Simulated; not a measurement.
# SiH2 (singlet): one geometry, many settings at angle H2–Si1–H3 = 124.0°

What do other methods and options give for SiH2 (singlet) at this geometry, and how long do they take?

The runs use an electronic-structure code, Gaussian basis; the settings change from run to run.

9 further runs of the same task are left out: 1 for a mislabelled method, 7 that didn't finish, 1 set aside as unsound or not needed.

### Step 1. The system

The geometry derives from a PBE0/def2-TZVP stationary point (not a proven minimum). One angle is set to the value named; bond lengths are kept.

3 atoms, charge 0, spin multiplicity 1.

Atoms are counted from 1 here; the program's logs count them from 0.

Bond lengths: Si1–H2 1.526 Å, Si1–H3 1.526 Å. Angles: H2–Si1–H3 124.0°.

As a file:

```
Si    0.0000   -0.0480    0.0000
H     0.0000    0.6682   -1.3470
H     0.0000    0.6682    1.3470
```

### Step 2. CASCI(4,4)/STO-3G

in.yaml

```yaml
crystal:
  periodic: [false, false, false]
  atoms:
    - {symbol: Si, position_ang: [0.000000, -0.047963, 0.000000]}
    - {symbol: H, position_ang: [0.000000, 0.668233, -1.346969]}
    - {symbol: H, position_ang: [0.000000, 0.668233, 1.346969]}
basis:
  gaussian: {orbitals: STO-3G}
correlation: {active_space: {window: {electrons: 4, orbitals: 4}, fixed_orbitals: true}}
output: {forces: true}
```

On the command line:

```console
> dft run in.yaml --threads 1 --pin off --events-out ev --progress --plain --max-ram 2393MiB
```

The log of the run:

```text
Functional definition: HF
  name "HF"
  cite "Fock, Z. Phys. 61, 126 (1930) doi:10.1007/BF01340294"
  parent pbe
  exchange = exact_x
  correlation = 0
115 factors; integrals over basis functions are off by at most 1.3e-5 eV
mean field evaluation 1: about -7799.1415 eV, gradient 5.2e0 eV
mean field evaluation 2: about -7799.1459 eV, gradient 5.2e0 eV
mean field evaluation 4: about -7799.3585 eV, gradient 4.8e-1 eV
mean field evaluation 8: about -7799.3609 eV, gradient 1.4e-6 eV
mean field -7799.36089446 eV, -286.6212262749 hartree, gradient 9.9e-6 eV, S^2 0.000000; 0 other end points of the search recorded, 0 dependent functions left out
reference -7799.36089446 eV, -286.6212262749 hartree; 8, 8 occupied and 3, 3 virtual orbitals, 115 factors
state -7799.79509496 eV, -286.6371828489 hartree
the calculation of the forces begins
Total energy: -7799.79509496 eV, -286.6371828489 hartree
Atom 0 at     0.000000    -0.047963     0.000000 Å, force     0.000000    -2.714017    -0.000000 eV/Å
Atom 1 at     0.000000     0.668233    -1.346969 Å, force    -0.000000     1.357008     2.313863 eV/Å
Atom 2 at     0.000000     0.668233     1.346969 Å, force    -0.000000     1.357008    -2.313863 eV/Å
Dipole moment:    -0.000000     0.165984    -0.000000 e Å
```

Run time: 0.06 s. Hardware: 1 thread of Intel Xeon 6975P-C, shared host.

From the report: 10 determinants; active occupations 1.99, 1.93, 0.07, 0.01.

### Step 3. BCCD(T) on RHF/cc-pVDZ

in.yaml

```yaml
crystal:
  periodic: [false, false, false]
  atoms:
    - {symbol: Si, position_ang: [0.000000, -0.047963, 0.000000]}
    - {symbol: H, position_ang: [0.000000, 0.668233, -1.346969]}
    - {symbol: H, position_ang: [0.000000, 0.668233, 1.346969]}
basis:
  gaussian: {orbitals: cc-pVDZ}
magnetization: {spin_polarized: false}
correlation: {method: bccd_t, electrons: valence}
scf: {omitted_lower_state_checks: [cluster_reference]}
```

The command is unchanged.

The log of the run:

```text
Functional definition: HF
  name "HF"
  cite "Fock, Z. Phys. 61, 126 (1930) doi:10.1007/BF01340294"
  parent pbe
  exchange = exact_x
  correlation = 0
these checks for a lower state are left out or cut short: cluster_reference
271 factors; integrals over basis functions are off by at most 1.2e-3 eV
mean field evaluation 1: about -7890.8400 eV, gradient 7.3e0 eV
mean field evaluation 2: about -7890.8404 eV, gradient 7.3e0 eV
mean field evaluation 4: about -7891.1530 eV, gradient 3.6e-1 eV
mean field evaluation 8: about -7891.1542 eV, gradient 1.8e-4 eV
mean field -7891.15418939 eV, -289.9945676438 hartree, gradient 6.0e-7 eV, S^2 0.000000; 0 other end points of the search recorded, 0 dependent functions left out; unrestricted orbitals would lower it
5 core orbitals not correlated: weight in the atoms' cores, before any rotation towards them, 1.000 or more for the frozen orbitals, at most 0.000 for the correlated occupied ones
reference -7891.15418939 eV, -289.9945676438 hartree; 3, 3 occupied and 20, 20 virtual orbitals, 271 factors
second order -2.39961110 eV of doubles, -0.00000000 eV of singles
cycle   1  -2.93896020 eV  change   -5.4e-1 eV  update   6.6e-2
cycle   2  -3.18036798 eV  change   -2.4e-1 eV  update   3.0e-2
cycle   3  -3.19182213 eV  change   -1.1e-2 eV  update   1.2e-2
cycle   4  -3.19778859 eV  change   -6.0e-3 eV  update   4.9e-3
cycle   5  -3.19745583 eV  change    3.3e-4 eV  update   1.8e-3
cycle   6  -3.19766046 eV  change   -2.0e-4 eV  update   6.0e-4
cycle   7  -3.19803495 eV  change   -3.7e-4 eV  update   2.0e-4
cycle   8  -3.19790989 eV  change    1.3e-4 eV  update   7.9e-5
cycle   9  -3.19792104 eV  change   -1.1e-5 eV  update   2.7e-5
cycle  10  -3.19793618 eV  change   -1.5e-5 eV  update   4.9e-6
cycle  11  -3.19793791 eV  change   -1.7e-6 eV  update   1.3e-6
perturbative correction -0.06963050 eV, -0.0025588736 hartree
Total energy: -7894.42175780 eV, -290.1146485680 hartree
Checks for a lower state left out: cluster_reference
```

Run time: 0.21 s. Hardware: 1 thread of Intel Xeon 6975P-C, shared host.

From the report: correlation -3.2676 eV; largest double amplitude 0.14.

### Step 4. CCSDT on RHF/cc-pVDZ

in.yaml: that of step 3 with these lines changed.

```diff
@@ -9,3 +9,3 @@
 magnetization: {spin_polarized: false}
-correlation: {method: bccd_t, electrons: valence}
-scf: {omitted_lower_state_checks: [cluster_reference]}
+correlation: {method: ccsdt, electrons: outside_noble_gas}
+accuracy: high
```

The command is unchanged.

The log of the run:

```text
Functional definition: HF
  name "HF"
  cite "Fock, Z. Phys. 61, 126 (1930) doi:10.1007/BF01340294"
  parent pbe
  exchange = exact_x
  correlation = 0
545 factors; integrals over basis functions are off by at most 2.9e-9 eV
mean field evaluation 1: about -7890.8378 eV, gradient 7.3e0 eV
mean field evaluation 2: about -7890.8382 eV, gradient 7.3e0 eV
mean field evaluation 4: about -7891.1534 eV, gradient 3.6e-1 eV
mean field evaluation 8: about -7891.1542 eV, gradient 2.7e-4 eV
mean field evaluation 16: about -7891.1265 eV, gradient 1.9e0 eV
mean field -7891.15420326 eV, -289.9945681534 hartree, gradient 2.2e-8 eV, S^2 0.000000; 0 other end points of the search recorded, 0 dependent functions left out; unrestricted orbitals would lower it
mean field evaluation 32: about -7891.4810 eV, gradient 1.3e0 eV
5 core orbitals not correlated: weight in the atoms' cores, before any rotation towards them, 1.000 or more for the frozen orbitals, at most 0.000 for the correlated occupied ones
reference -7891.15420326 eV, -289.9945681534 hartree; 3, 3 occupied and 20, 20 virtual orbitals, 545 factors
second order -2.39965071 eV of doubles, -0.00000000 eV of singles
cycle   1  -2.93235113 eV  change   -5.3e-1 eV  update   6.9e-2
cycle   2  -3.24952123 eV  change   -3.2e-1 eV  update   3.4e-2
cycle   3  -3.27572069 eV  change   -2.6e-2 eV  update   1.4e-2
cycle   4  -3.28563269 eV  change   -9.9e-3 eV  update   8.0e-3
cycle   5  -3.28560849 eV  change    2.4e-5 eV  update   4.2e-3
cycle   6  -3.28679551 eV  change   -1.2e-3 eV  update   1.7e-3
cycle   7  -3.28778359 eV  change   -9.9e-4 eV  update   7.6e-4
cycle   8  -3.28751088 eV  change    2.7e-4 eV  update   3.2e-4
cycle   9  -3.28739161 eV  change    1.2e-4 eV  update   1.0e-4
cycle  10  -3.28748473 eV  change   -9.3e-5 eV  update   3.1e-5
cycle  11  -3.28748966 eV  change   -4.9e-6 eV  update   9.6e-6
cycle  12  -3.28748937 eV  change    2.9e-7 eV  update   3.4e-6
cycle  13  -3.28748638 eV  change    3.0e-6 eV  update   9.4e-7
cycle  14  -3.28748634 eV  change    4.1e-8 eV  update   2.6e-7
cycle  15  -3.28748645 eV  change   -1.1e-7 eV  update   1.0e-7
cycle  16  -3.28748651 eV  change   -5.6e-8 eV  update   4.1e-8
cycle  17  -3.28748651 eV  change   -1.9e-9 eV  update   2.4e-8
cycle  18  -3.28748647 eV  change    3.4e-8 eV  update   2.3e-8
cycle  19  -3.28748647 eV  change    8.5e-9 eV  update   9.4e-9
cycle  20  -3.28748646 eV  change    2.3e-9 eV  update   4.5e-9
cycle  21  -3.28748646 eV  change    2.4e-9 eV  update   2.8e-9
cycle  22  -3.28748646 eV  change    2.8e-9 eV  update   1.7e-9
cycle  23  -3.28748646 eV  change    1.3e-9 eV  update  7.0e-10
cycle  24  -3.28748646 eV  change   1.7e-10 eV  update  2.1e-10
Total energy: -7894.44168972 eV, -290.1153810523 hartree
```

Run time: 0.57 s. Hardware: 1 thread of Intel Xeon 6975P-C, shared host.

From the report: correlation -3.2875 eV; T1 0.015; largest double amplitude 0.16.

### Step 5. All runs side by side

Where basis and cores are those of an earlier FCI/cc-pVDZ run (-7894.4454 eV), and the state is the same kind, the miss against it is given.

```csv
level,correlated,functions,energy (eV),from FCI (meV),time
"CASCI(4,4)/STO-3G",,11,-7799.7951,,0.06 s
BCCD(T) on RHF/cc-pVDZ,valence,28,-7894.4218,23.7,0.21 s
CCSDT on RHF/cc-pVDZ,outside noble gas,28,-7894.4417,3.7,0.57 s
```

### Step 6. Outcome

```
quantity                         value
    runs                             3
quickest     CASCI(4,4)/STO-3G, 0.06 s
 slowest  CCSDT on RHF/cc-pVDZ, 0.57 s
```

Total energies in different bases, with other cores or another treatment of relativity can't be set against each other. CCSDT on RHF/cc-pVDZ took 10 times as long as CASCI(4,4)/STO-3G; the jobs differ in more than the method. Among the correlated runs with a miss given, it spans +4 to +24 meV.
